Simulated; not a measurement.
# CH3Si (doublet): correlated methods under varied settings at a displaced geometry (v1)

Aim: run CH3Si (doublet) at one geometry under a spread of methods and options, and see what each costs and gives.

Method: the settings change from run to run; program: unnamed code, Gaussian basis.

17 further runs of the same task are left out: 6 that didn't finish, 11 set aside as unsound or not needed.

### Step 1. The geometry

The geometry is a PBE0/def2-TZVP stationary point (not a proven minimum) with its atoms shifted at random (size 0.040 Å).

5 atoms, charge 0, spin multiplicity 2.

Atoms are counted from 1 here; the program's logs count them from 0.

Bond lengths: Si1–C2 1.901 Å, Si1–H3 1.454 Å, Si1–H4 1.439 Å, Si1–H5 1.577 Å. Angles: C2–Si1–H3 110.3°, C2–Si1–H4 112.7°, C2–Si1–H5 98.3°, H3–Si1–H4 110.2°, H3–Si1–H5 114.5°, H4–Si1–H5 110.4°.

### Step 2. MP2 on ROHF/cc-pVDZ

The input, in.yaml:

```yaml
crystal:
  periodic: [false, false, false]
  atoms:
    - {symbol: Si, position_ang: [0.000007, 0.004028, 0.499398]}
    - {symbol: C, position_ang: [0.025607, -0.012117, -1.401224]}
    - {symbol: H, position_ang: [0.680309, -1.169191, 1.022746]}
    - {symbol: H, position_ang: [0.577727, 1.200665, 1.052549]}
    - {symbol: H, position_ang: [-1.563359, 0.000678, 0.706452]}
basis:
  gaussian: {orbitals: cc-pVDZ, point_charges: [{charge: 1.00, position_ang: [4.449, -0.212, -0.926]}]}
magnetization: {spin_polarized: false, initial_magnetization: 1}
hamiltonian: {pseudopotentials: {relativity: none}}
correlation: {method: mp2, electrons: all}
```

The run is started by

```sh
> dft run in.yaml --threads 1 --pin off --events-out ev --progress --plain --max-ram 2393MiB
```

Log:

```text
Functional definition: HF
  name "HF"
  cite "Fock, Z. Phys. 61, 126 (1930) doi:10.1007/BF01340294"
  parent pbe
  exchange = exact_x
  correlation = 0
444 factors; integrals over basis functions are off by at most 1.0e-3 eV
mean field evaluation 1: about -8933.6378 eV, gradient 1.2e1 eV
mean field evaluation 2: about -8933.6400 eV, gradient 1.2e1 eV
mean field evaluation 4: about -8934.8936 eV, gradient 8.8e-1 eV
mean field evaluation 8: about -8934.9040 eV, gradient 4.0e-3 eV
mean field evaluation 16: about -8934.9013 eV, gradient 5.3e-1 eV
mean field evaluation 32: about -8934.8707 eV, gradient 5.2e-1 eV
mean field -8934.90400468 eV, -328.3516658764 hartree, gradient 1.7e-6 eV, S^2 0.750000; 4 other end points of the search recorded, 0 dependent functions left out
mean field evaluation 64: about -8935.3709 eV, gradient 3.9e-1 eV
unrestricted determinant -8935.37429105 eV, -328.3689485817 hartree, S^2 1.4243
reference -8934.90400468 eV, -328.3516658764 hartree; 12, 11 occupied and 35, 36 virtual orbitals, 444 factors
second order -5.09446380 eV of doubles, -0.06475627 eV of singles
Total energy: -8940.06322475 eV, -328.5412637170 hartree
```

Wall time 0.87 s (1 thread of Arm Neoverse V1, shared host).

### Step 3. CCSD on ROHF/6-31++G**

Edit in.yaml of step 2 so:

```diff
@@ -9,5 +9,5 @@
 basis:
-  gaussian: {orbitals: cc-pVDZ, point_charges: [{charge: 1.00, position_ang: [4.449, -0.212, -0.926]}]}
+  gaussian: {orbitals: "6-31++G**"}
 magnetization: {spin_polarized: false, initial_magnetization: 1}
-hamiltonian: {pseudopotentials: {relativity: none}}
-correlation: {method: mp2, electrons: all}
+correlation: {method: ccsd, electrons: outside_noble_gas}
+scf: {omitted_lower_state_checks: [cluster_reference]}
```

Same command.

Log (excerpt; [...] marks lines left out):

```text
Functional definition: HF
  name "HF"
  cite "Fock, Z. Phys. 61, 126 (1930) doi:10.1007/BF01340294"
  parent pbe
[...]
529 factors; integrals over basis functions are off by at most 1.3e-3 eV
[...]
mean field -8934.66572412 eV, -328.3429092275 hartree, gradient 1.9e-6 eV, S^2 0.750000; 5 other end points of the search recorded, 0 dependent functions left out
6 core orbitals not correlated: weight in the atoms' cores, before any rotation towards them, 1.000 or more for the frozen orbitals, at most 0.000 for the correlated occupied ones
reference -8934.66572412 eV, -328.3429092275 hartree; 6, 5 occupied and 48, 49 virtual orbitals, 529 factors
second order -4.71309877 eV of doubles, -0.05973790 eV of singles
cycle   1  -5.57177072 eV  change   -8.0e-1 eV  update   7.3e-2
[...]
cycle  29  -5.94608683 eV  change   -1.1e-5 eV  update   1.2e-5
Total energy: -8940.61181095 eV, -328.5614238882 hartree
Checks for a lower state left out: cluster_reference
```

Run time: 3.2 s. Hardware: 1 thread of Arm Neoverse V1, shared host.

From the report: correlation -5.9461 eV; T1 0.021; largest double amplitude 0.07.

### Step 4. CCSD(T) on ROHF/cc-pVDZ

Edit in.yaml of step 3 so:

```diff
@@ -9,5 +9,7 @@
 basis:
-  gaussian: {orbitals: "6-31++G**"}
+  gaussian: {orbitals: cc-pVDZ, point_charges: [{charge: -1.00, position_ang: [3.554, -0.247, -0.869]}]}
 magnetization: {spin_polarized: false, initial_magnetization: 1}
-correlation: {method: ccsd, electrons: outside_noble_gas}
+hamiltonian: {pseudopotentials: {relativity: scalar}}
+correlation: {method: ccsd_t, electrons: outside_noble_gas}
 scf: {omitted_lower_state_checks: [cluster_reference]}
+output: {forces: true}
```

Launched as before.

Log (excerpt; [...] marks lines left out):

```text
Functional definition: HF
  name "HF"
  cite "Fock, Z. Phys. 61, 126 (1930) doi:10.1007/BF01340294"
  parent pbe
[...]
444 factors; integrals over basis functions are off by at most 1.0e-3 eV
[...]
mean field -8950.55183907 eV, -328.9267131840 hartree, gradient 9.1e-6 eV, S^2 0.750000; 4 other end points of the search recorded, 0 dependent functions left out
6 core orbitals not correlated: weight in the atoms' cores, before any rotation towards them, 1.000 or more for the frozen orbitals, at most 0.000 for the correlated occupied ones
reference -8950.55183907 eV, -328.9267131840 hartree; 6, 5 occupied and 35, 36 virtual orbitals, 444 factors
second order -4.80357852 eV of doubles, -0.06401465 eV of singles
cycle   1  -5.76868194 eV  change   -9.0e-1 eV  update   7.5e-2
[...]
cycle  38  -6.16354585 eV  change    6.4e-8 eV  update   1.5e-7
perturbative correction -0.15051793 eV, -0.0055314318 hartree
[...]
Total energy: -8956.86590285 eV, -329.1587507480 hartree
Relativity: scalar
Atom 0 at     0.000007     0.004028     0.499398 Å, force    -0.745239    -0.237944    -0.402598 eV/Å
Atom 1 at     0.025607    -0.012117    -1.401224 Å, force    -0.178039     0.010723    -0.856989 eV/Å
Atom 2 at     0.680309    -1.169191     1.022746 Å, force     0.022380    -0.625394     0.535975 eV/Å
Atom 3 at     0.577727     1.200665     1.052549 Å, force     0.212046     0.896477     0.616495 eV/Å
Atom 4 at    -1.563359     0.000678     0.706452 Å, force     1.004994    -0.072207    -0.005578 eV/Å
Dipole moment:     0.301597    -0.021692     0.282934 e Å
Checks for a lower state left out: cluster_reference
```

Wall time 6 s (1 thread of Arm Neoverse V1, shared host).

From the report: correlation -6.3141 eV; T1 0.019; largest double amplitude 0.08.

### Step 5. BCCD(T) on ROHF/cc-pVDZ

The input, in.yaml:

```yaml
crystal:
  periodic: [false, false, false]
  atoms:
    - {symbol: Si, position_ang: [0.000007, 0.004028, 0.499398]}
    - {symbol: C, position_ang: [0.025607, -0.012117, -1.401224]}
    - {symbol: H, position_ang: [0.680309, -1.169191, 1.022746]}
    - {symbol: H, position_ang: [0.577727, 1.200665, 1.052549]}
    - {symbol: H, position_ang: [-1.563359, 0.000678, 0.706452]}
basis:
  gaussian: {orbitals: cc-pVDZ, point_charges: [{charge: -0.50, position_ang: [3.362, -0.354, -0.427]}]}
magnetization: {spin_polarized: false, initial_magnetization: 1}
hamiltonian: {pseudopotentials: {relativity: scalar}}
correlation: {method: bccd_t, electrons: valence}
scf: {lower_state_search: off}
```

Launched as before.

Log (excerpt; [...] marks lines left out):

```text
Functional definition: HF
  name "HF"
  cite "Fock, Z. Phys. 61, 126 (1930) doi:10.1007/BF01340294"
  parent pbe
[...]
444 factors; integrals over basis functions are off by at most 1.0e-3 eV
[...]
mean field -8950.36248010 eV, -328.9197543700 hartree, gradient 1.3e-6 eV, S^2 0.750000; 0 other end points of the search recorded, 0 dependent functions left out
6 core orbitals not correlated: weight in the atoms' cores, before any rotation towards them, 1.000 or more for the frozen orbitals, at most 0.000 for the correlated occupied ones
reference -8950.36248010 eV, -328.9197543700 hartree; 6, 5 occupied and 35, 36 virtual orbitals, 444 factors
second order -4.81279004 eV of doubles, -0.06415690 eV of singles
cycle   1  -5.79539094 eV  change   -9.2e-1 eV  update   7.6e-2
[...]
cycle  19  -6.17003596 eV  change    8.7e-6 eV  update   1.1e-5
perturbative correction -0.15988357 eV, -0.0058756130 hartree
Total energy: -8956.69239963 eV, -329.1523746221 hartree
Relativity: scalar
Checks for a lower state left out: stability, starts, cluster_reference, orbital_swaps, neighbouring_geometries, increment
```

Run time: 1.6 s. Hardware: 1 thread of Arm Neoverse V1, shared host.

From the report: correlation -6.3299 eV; largest double amplitude 0.08.

### Step 6. CCSD on UHF/cc-pVDZ

The input, in.yaml:

```yaml
crystal:
  periodic: [false, false, false]
  atoms:
    - {symbol: Si, position_ang: [0.000007, 0.004028, 0.499398]}
    - {symbol: C, position_ang: [0.025607, -0.012117, -1.401224]}
    - {symbol: H, position_ang: [0.680309, -1.169191, 1.022746]}
    - {symbol: H, position_ang: [0.577727, 1.200665, 1.052549]}
    - {symbol: H, position_ang: [-1.563359, 0.000678, 0.706452]}
basis:
  gaussian: {orbitals: cc-pVDZ, fitting: {mean_field: def2-universal-jkfit}}
magnetization: {spin_polarized: true, initial_magnetization: 1}
correlation: {method: ccsd, electrons: valence}
accuracy: high
output: {forces: true}
```

Launched as before.

Log (excerpt; [...] marks lines left out):

```text
Functional definition: HF
  name "HF"
  cite "Fock, Z. Phys. 61, 126 (1930) doi:10.1007/BF01340294"
  parent pbe
[...]
257 factors; integrals over basis functions are off by at most 3.9e-1 eV
[...]
mean field -8935.40400816 eV, -328.3700406655 hartree, gradient 6.2e-8 eV, S^2 1.385946; 16 other end points of the search recorded, 0 dependent functions left out
determinant -8935.40400816 eV, -328.3700406655 hartree, with singles and doubles -8941.17329338 eV, -328.5820579868 hartree
determinant -8935.39509774 eV, -328.3697132138 hartree, with singles and doubles -8941.16918528 eV, -328.5819070168 hartree
determinant -8934.95908914 eV, -328.3536901932 hartree, with singles and doubles -8941.05175258 eV, -328.5775914449 hartree
determinant -8934.58498792 eV, -328.3399422268 hartree, with singles and doubles -8940.55053048 eV, -328.5591718724 hartree
[...]
reference -8935.40400816 eV, -328.3700406655 hartree; 6, 5 occupied and 35, 36 virtual orbitals, 257 factors
second order -4.45968097 eV of doubles, -0.00000000 eV of singles
cycle   1  -5.78897156 eV  change   -2.9e-6 eV  update   6.2e-6
[...]
cycle  33  -5.78897971 eV  change   -1.1e-9 eV  update   1.1e-9
[...]
Total energy: -8941.19298787 eV, -328.5827817460 hartree
Atom 0 at     0.000007     0.004028     0.499398 Å, force    -1.763330    -0.171075    -0.281079 eV/Å
Atom 1 at     0.025607    -0.012117    -1.401224 Å, force     0.003755     0.017268    -0.648715 eV/Å
Atom 2 at     0.680309    -1.169191     1.022746 Å, force     0.187560    -0.620340     0.426236 eV/Å
Atom 3 at     0.577727     1.200665     1.052549 Å, force     0.375300     0.867238     0.495210 eV/Å
Atom 4 at    -1.563359     0.000678     0.706452 Å, force     1.196715    -0.093091     0.008347 eV/Å
Dipole moment:     0.045804     0.000405     0.344052 e Å
```

It took 16 s on 1 thread of Arm Neoverse V1, shared host.

From the report: ⟨S²⟩ of the determinant 1.386 (pure doublet: 0.75); correlation -5.7890 eV; T1 0.047; largest double amplitude 0.09. The determinant is far from a pure spin state, so its energy mixes those of several spin states (harmless only where they are near-degenerate, as at dissociation).

### Step 7. CCSD/def2-mTZVP

Edit in.yaml of step 6 so:

```diff
@@ -9,6 +9,8 @@
 basis:
-  gaussian: {orbitals: cc-pVDZ, fitting: {mean_field: def2-universal-jkfit}}
+  gaussian: {orbitals: def2-mTZVP}
 magnetization: {spin_polarized: true, initial_magnetization: 1}
-correlation: {method: ccsd, electrons: valence}
+hamiltonian: {xc: {name: PBE}}
+correlation: {method: ccsd, electrons: valence, diis_vectors: 12}
 accuracy: high
+scf: {lower_state_search: light}
 output: {forces: true}
```

Same command.

Log (excerpt; [...] marks lines left out):

```text
Functional definition: PBE
  name "PBE"
  cite "Perdew, Burke & Ernzerhof, Phys. Rev. Lett. 77, 3865 (1996) doi:10.1103/PhysRevLett.77.3865"
  parent pbe
[...]
1000 factors; integrals over basis functions are off by at most 3.6e-9 eV
[...]
mean field -8951.72728825 eV, -328.9699101446 hartree, gradient 1.5e-8 eV, S^2 1.142586; 10 other end points of the search recorded, 0 dependent functions left out
6 core orbitals not correlated: weight in the atoms' cores, before any rotation towards them, 1.000 or more for the frozen orbitals, at most 0.000 for the correlated occupied ones
reference -8934.72037697 eV, -328.3449176826 hartree; 6, 5 occupied and 38, 39 virtual orbitals, 1000 factors
second order -4.53254322 eV of doubles, -0.45402225 eV of singles
cycle   1  -5.40750607 eV  change   -4.2e-1 eV  update   7.0e-2
[...]
cycle  40  -5.76249869 eV  change  -4.0e-10 eV  update  8.7e-10
[...]
Total energy: -8940.48287566 eV, -328.5566856037 hartree
Atom 0 at     0.000007     0.004028     0.499398 Å, force    -1.690030    -0.164106    -0.502065 eV/Å
Atom 1 at     0.025607    -0.012117    -1.401224 Å, force     0.006002     0.020227    -0.238874 eV/Å
Atom 2 at     0.680309    -1.169191     1.022746 Å, force     0.154899    -0.542318     0.349328 eV/Å
Atom 3 at     0.577727     1.200665     1.052549 Å, force     0.341917     0.777431     0.413484 eV/Å
Atom 4 at    -1.563359     0.000678     0.706452 Å, force     1.187212    -0.091233    -0.021873 eV/Å
Dipole moment:     0.049741     0.001186     0.401799 e Å
```

Wall time 35 s (1 thread of Arm Neoverse V1, shared host); peak memory 0.26 GiB.

From the report: ⟨S²⟩ of the determinant 1.143 (pure doublet: 0.75); correlation -5.7625 eV; T1 0.035; largest double amplitude 0.08. The orbitals are Kohn-Sham ones, so correlation energy and T1 don't compare with those on Hartree-Fock orbitals.

### Step 8. The runs in one table

Where basis and cores are those of an earlier UCCSDT(Q)/cc-pVDZ run (-8941.3930 eV), and the state is the same kind, the miss against it is given.

```csv
level,correlated,functions,energy (eV),from UCCSDT(Q) (meV),time
MP2 on ROHF/cc-pVDZ (beside a point charge),all,47,-8940.0632,,0.87 s
CCSD on ROHF/6-31++G**,outside noble gas,60,-8940.6118,,3.2 s
"CCSD(T) on ROHF/cc-pVDZ (beside a point charge, relativity set)",outside noble gas,47,-8956.8659,,6 s
"BCCD(T) on ROHF/cc-pVDZ (beside a point charge, relativity set)",valence,47,-8956.6924,,1.6 s
CCSD on UHF/cc-pVDZ,valence,47,-8941.1930,200.0,16 s
CCSD/def2-mTZVP (on PBE orbitals),valence,50,-8940.4829,,35 s
```

### Step 9. Results

```
quantity                                                value
    runs                                                    6
quickest  MP2 on ROHF/cc-pVDZ (beside a point charge), 0.87 s
 slowest              CCSD/def2-mTZVP (on PBE orbitals), 35 s
```

**Reading.** Total energies in different bases, with other cores or another treatment of relativity can't be set against each other. CCSD/def2-mTZVP (on PBE orbitals) took 40 times as long as MP2 on ROHF/cc-pVDZ (beside a point charge); the jobs differ in more than the method.
